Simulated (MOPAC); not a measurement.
# C3H6O (propionaldehyde) at PM3

What is the vertical ionisation energy of C3H6O (propionaldehyde) at PM3? 

Program for the calculation: MOPAC 23.2.5.

7 further runs of the same task are left out: 1 that didn't finish, 6 set aside as unsound or not needed.

**Experimental background.**

Propanal, $\mathrm{C_3H_6O}$: measurements on the syn conformer, with gauche for comparison

Millimetre and submillimetre spectroscopy of commercial propanal vapour at about 2 Pa gives the rotational constants of both conformers. For syn, the lower in energy, the vibrational ground state has $A = 16669.62642 \pm 0.00015$, $B = 5893.503711 \pm 0.000049$ and $C = 4598.982111 \pm 0.000048$ MHz, in Watson's A reduction and with one-standard-deviation uncertainties [1]. For gauche, the constants are $A = 26250.664 \pm 0.015$, $B = 4314.9205 \pm 0.0012$ and $C = 4148.0185 \pm 0.0012$ MHz; these are means over the two ground-state substates, fitted in the S reduction [1]. Zero-point motion separates all these constants from those of a static equilibrium geometry by far more than the fit uncertainties, typically by something of the order of 1%.

Stark-effect measurements, quoted from earlier work, give syn dipole components of 1.71 D along the $a$ axis and 1.85 D along $b$; the $c$ component vanishes by the $C_S$ symmetry [1]. The $a$ component of gauche, also an earlier result, is $2.645 \pm 0.005$ D [1]. Each component refers to the principal axes of its own conformer, so the two $a$ values are not rival measurements of one quantity.

Far-infrared spectroscopy, again earlier work, places the first excited aldehyde torsion of syn $135.1\ \mathrm{cm^{-1}}$ above the ground state, and the first excited methyl torsion at $219.9\ \mathrm{cm^{-1}}$ [1]. The methyl-torsion assignments of syn and gauche were interchanged between one earlier study and another [1].

Reflection-absorption infrared spectroscopy of propanal ice exposed to hydrogen atoms at 10 K, followed through an annealing series, shows a band at $860\ \mathrm{cm^{-1}}$ assigned to the $\mathrm{CH_3}$ rocking mode of propanal [2]. This value belongs to the condensed phase, not to the free molecule.

Sources

[1] "Millimeter and Submillimeter Wave Spectroscopy of Propanal" (2017, arXiv:1707.02148)
[2] "Formation of interstellar propanal and 1-propanol ice: a pathway involving solid-state CO hydrogenation" (2019, arXiv:1905.07801)

The runs below aren't set against these values.

### 1 Starting point

C3H6O has 10 atoms, charge 0, and is taken as a singlet. As SMILES, `CCC=O`. Geometry: optimised at PM3. This is one conformer, not always the lowest.

Bond lengths: C1–C2 1.511 Å, C2–C3 1.509 Å, C3–O4 1.209 Å, C1–H5 1.097 Å, C1–H6 1.098 Å, C1–H7 1.098 Å, C2–H8 1.108 Å, C2–H9 1.109 Å, C3–H10 1.103 Å. Some angles: C1–C2–C3 111.1°, C2–C3–O4 123.1°, C1–C2–H8 110.4°, C1–C2–H9 110.4°, C3–C2–H8 111.5°, C3–C2–H9 107.7°, C2–C1–H5 111.1°, C2–C1–H6 111.9°, C2–C1–H7 111.6°, C2–C3–H10 116.7°.

### 2 The harmonic vibrations at PM3

c3h6o.mop reads:

```
PM3 THERMO FORCE THREADS=1 AUX(PRECISION=6)
frequencies of C3H6O

C -0.689021 1 0.540515 1 0.767061 1
C -0.014573 1 -0.599184 1 0.039529 1
C 0.868605 1 -0.086648 1 -1.071626 1
O 0.946772 1 -0.622237 1 -2.153046 1
H -1.288952 1 0.171932 1 1.608864 1
H 0.040021 1 1.255354 1 1.172246 1
H -1.363179 1 1.099750 1 0.105237 1
H -0.770315 1 -1.315362 1 -0.339709 1
H 0.623003 1 -1.179289 1 0.736501 1
H 1.463846 1 0.816406 1 -0.856073 1
```

Started as:

```sh
$ mopac c3h6o.mop
```

c3h6o.out, shortened:

```text
MOPAC v23.2.5
PM3 CALCULATION RESULTS
[...]
           Empirical Formula: C3 H6 O  =    10 atoms
      MOLECULAR POINT GROUP   :   C1
[...]
 DIPOLE           X         Y         Z       TOTAL
 POINT-CHG.    -1.694    -0.724     1.100     2.146
 HYBRID        -0.260    -0.190     0.197     0.378
 SUM           -1.954    -0.915     1.298     2.518
          GRADIENT NORM =   0.00903
[...]
          ZERO POINT ENERGY      52.332 KCAL/MOL
[...]
 FREQUENCY            61.98         C  1 -- C  2         +23.3% (789.4%)      0.0%
[...]
 FREQUENCY           174.26         C  1 -- H  5         +29.5% (341.8%)      0.1%
[...]
 FREQUENCY          3039.15         C  2 -- H  8         +57.4% ( 74.7%)     98.5%
[...]
 FREQUENCY          3079.15         C  1 -- H  6         +65.4% ( 83.4%)     98.8%
[...]
 FREQUENCY          3085.19         C  1 -- H  5         +55.8% ( 77.1%)     98.1%
[...]
 FREQUENCY          3181.94         C  1 -- H  5         +37.4% ( 58.8%)     97.7%
[...]
   TEMP. (K)   PARTITION FUNCTION   H.O.F.    ENTHALPY  HEAT CAPACITY ENTROPY
                                   KCAL/MOL   CAL/MOLE    CAL/K/MOL  CAL/K/MOL
 298.00  VIB.     0.9647D+01                  1444.4319    10.0652     9.3514
         ROT.     0.3910D+05                   888.2803     2.9808    23.9932
         INT.     0.3772D+06                  2332.7123    13.0460    33.3446
         TRA.     0.4279D+27                  1480.4672     4.9680    38.0961
         TOT.                      -49.361    3813.1794    18.0140    71.4408
 200.00  VIB.     0.4337D+01                   653.8780     6.2564     6.1849
         ROT.     0.2150D+05                   596.1613     2.9808    22.8045
[...]
           FORCE CONSTANT IN CARTESIAN COORDINATES (Millidynes/A)
    ATOM   CHEMICAL       X               Y               Z
   NUMBER   SYMBOL  FORCE CONSTANT  FORCE CONSTANT  FORCE CONSTANT
      1       C        8.331199        8.349578        8.208316
      2       C        8.449825        8.206703        8.041840
      3       C       12.691165        8.437822        8.017548
      4       O       10.304700        2.284475        4.979043
      5       H        1.265803        4.852211        0.679356
      6       H        1.312089        1.888622        3.568565
      7       H        1.283015        1.504024        3.984841
      8       H        1.205115        1.856669        3.375777
      9       H        1.175129        1.478694        3.622477
     10       H        1.452759        2.550413        1.818634
[...]
 * JOB ENDED NORMALLY *
[...]
```

It took 0.14 s on 1 thread of Arm Neoverse N1, shared host.

### 3 The doublet cation: the energy at PM3

Changes to c3h6o.mop since step 2:

```diff
@@ -1,3 +1,3 @@
-PM3 THERMO FORCE THREADS=1 AUX(PRECISION=6)
-frequencies of C3H6O
+pm3 disp doublet 1scf charge=1 threads=1 aux(precision=6)
+energy of C3H6O
```

Started as:

```sh
$ mopac c3h6o.mop
```

c3h6o.out, shortened:

```text
MOPAC v23.2.5
PM3 CALCULATION RESULTS
[...]
           Empirical Formula: C3 H6 O  =    10 atoms
      MOLECULAR POINT GROUP   :   C1
[...]
     SCF FIELD WAS ACHIEVED
[...]
                              SUM =        183.45790 KCAL/MOL = FINAL HEAT OF FORMATION
          TOTAL ENERGY            =       -731.88673 EV
          ELECTRONIC ENERGY       =      -2253.22885 EV
          CORE-CORE REPULSION     =       1521.34212 EV
          COSMO AREA              =        101.23 SQUARE ANGSTROMS
          COSMO VOLUME            =         84.49 CUBIC ANGSTROMS
          IONIZATION POTENTIAL    =         17.560313 EV
          ALPHA SOMO LUMO (EV)    =        -17.590 -7.348
          BETA  SOMO LUMO (EV)    =        -17.560 -9.510
          NO. OF ALPHA ELECTRONS  =         12
          NO. OF BETA  ELECTRONS  =         11
          MOLECULAR WEIGHT        =         58.0798         POINT GROUP:  C1
[...]
              NET ATOMIC CHARGES AND DIPOLE CONTRIBUTIONS
  ATOM NO.   TYPE          CHARGE      No. of ELECS.   s-Pop       p-Pop
    1          C          -0.130289        4.1303     1.13923     2.99106
    2          C          -0.086539        4.0865     1.17104     2.91550
    3          C           0.316889        3.6831     1.25204     2.43107
    4          O           0.170566        5.8294     1.85582     3.97362
    5          H           0.109698        0.8903     0.89030
    6          H           0.069413        0.9306     0.93059
    7          H           0.074148        0.9259     0.92585
    8          H           0.122572        0.8774     0.87743
    9          H           0.138667        0.8613     0.86133
   10          H           0.214874        0.7851     0.78513
 DIPOLE           X         Y         Z       TOTAL
 POINT-CHG.     1.547     0.350    -0.299     1.614
 HYBRID         0.252     0.087    -0.118     0.292
 SUM            1.800     0.437    -0.417     1.898
[...]
                    (S**2)  =    0.762334
[...]
 * JOB ENDED NORMALLY *
[...]
```

It took 0.04 s on 1 thread of Arm Neoverse N1, shared host.

### 4 Summary of results

Level: PM3.

| quantity | value |
| --- | --- |
| run 2, PM3: heat of formation | -49.4 kcal/mol |
| run 2, PM3: lowest harmonic wavenumber | 62 cm⁻¹ |
| run 2, PM3: highest harmonic wavenumber | 3182 cm⁻¹ |
| run 2, PM3: zero-point energy | 219.0 kJ/mol |
| doublet cation: total energy | -26.89634 Eh |
| doublet cation: HOMO energy (over α and β) | -17.56 eV |
| doublet cation: LUMO energy (over α and β) | -9.51 eV |
| doublet cation: heat of formation | 183.5 kcal/mol |
| doublet cation: ⟨S²⟩ | 0.762 |
| vertical ionisation energy (to the doublet cation) | 10.096 eV |

The vertical ionisation energy comes to 10.10 eV (233 kcal/mol). All 24 modes (run 2, PM3) are real, so the shape is a minimum at this level.
